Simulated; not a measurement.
In PBE (plane waves, PAW), GeO2 in the rutile structure (P4_2/mnm) relaxes to a = 4.488 Å, c = 2.905 Å. Ge has 6 nearest neighbours from 1.90 Å (octahedral); O has 3 nearest neighbours from 1.90 Å (trigonal planar). Its formation energy from the elements is -1.56 eV/atom, with no fitted shifts.

The Kohn–Sham gap is 1.22 eV (direct). The valence maximum lies at Γ and the conduction minimum at Γ. Gap from PBE with spin–orbit coupling: 1.22 eV. The electron mass is 0.19, 0.22, 0.22 mₑ (principal values). The hole mass is 1.2, 1.2, 1.9 mₑ (principal values).

The bulk modulus is 188 GPa.

Measured, for comparison: gap (eV) 4.68 [direct (forbidden), UV absorption; temperature not stated; as given in Kelsey A. Mengle, Sieun Chae, Emmanouil Kioupakis, Journal of Applied Physics (2019), arXiv:1905.10301] against 1.22 (1.22 with spin–orbit coupling); a (Å) 4.397 [temperature not stated; as given in Shoichiro Saito, Tomoya Ono, Japanese Journal of Applied Physics (2011), arXiv:1008.4998] against 4.488; c (Å) 2.862 [room temperature; as given in Zenji Hiroi, Progress in Solid State Chemistry (2015), arXiv:1503.02262] against 2.905. The calculation is for a static lattice.

The cell was relaxed with PBE under the symmetry of its start. The references are the lowest solids computed at this level, not always the standard phases (solids in place of the gases). Scalar-relativistic: spin–orbit coupling is off unless named, which matters more the heavier the elements.

Potentials: the earlier of the program's two PAW sets.
